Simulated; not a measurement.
# PtS: computed property card

PtS:
```
PtS
1.0
    3.49567     0.00000     0.00000
    0.00000     3.49567     0.00000
    0.00000     0.00000     6.11136
Pt S
2 2
Direct
  0.50000   0.00000   0.50000
  0.00000   0.50000   0.00000
  0.00000   0.00000   0.75000
  0.00000   0.00000   0.25000
```

Space group P4_2/mmc (No. 131); conventional cell a = b = 3.4957 Å, c = 6.1114 Å, α = β = γ = 90.00°.

Method: the unnamed program at the r²SCAN level (PAW). Geometry: relaxed at this level of theory. Other levels are named where they apply.

Cell and energy:

```yaml
volume_per_atom: 18.67 Å³
density: 10.10 g/cm³
Formation energy from the elements (no fitted shifts): -0.55 eV/atom
```

Electronic structure:

```yaml
band_gap: 0.78 eV (direct)
valence_band_maximum: at M
conduction_band_minimum: at M
```

Measured values beside these (the calculation is for a static lattice, so differences also hold thermal and zero-point effects unless the basis says static lattice):

```tsv
quantity	measured	r²SCAN	basis and source
gap (eV)	0.80	0.78 (no spin–orbit coupling)	room temperature; as given in M. J. van Setten, M. Giantomassi, X. Gonze et al., Physical review. B. (2017), arXiv:1709.07349
```

The first step of the workflow began from a Materials Project structure, measured or hypothetical; the Crystallography Open Database files this formula in space group No. 131, but the cells were not matched. Whether it is the stable phase at ambient conditions was not checked. The r²SCAN relaxation kept the symmetry of its start; whether a distortion lowers the energy is not shown. The run is not spin-polarised. The references are the lowest solids computed at this level, not always the standard phases. Scalar-relativistic: spin–orbit coupling is off unless named, which matters more the heavier the elements.

Potentials: the earlier of the program's two PAW sets. The files were generated under PBE; for other functionals the program regenerates the frozen cores, and for LDA and PBEsol the local potential too.
